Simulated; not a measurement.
Task: V (bcc (W type), space group No. 229) is relaxed with PBEsol (plane waves, PAW). What lattice parameters of the conventional cell result?

Result: a = 2.958 Å.

Measured, for comparison: a (Å) 3.021 [static lattice; 0 K; as given in Daniel Mejia-Rodriguez, S. B. Trickey, Physical review. B. (2018), arXiv:1807.09216] against 2.958. The calculation is for a static lattice.

Space group Im-3m (bcc (W type)). The cell was relaxed with PBEsol under the symmetry of its start. The workflow began spin-polarised and lost its moments. The volume moved by 22 % from the start of the relaxation.

Potentials: the later of the program's two PAW sets.
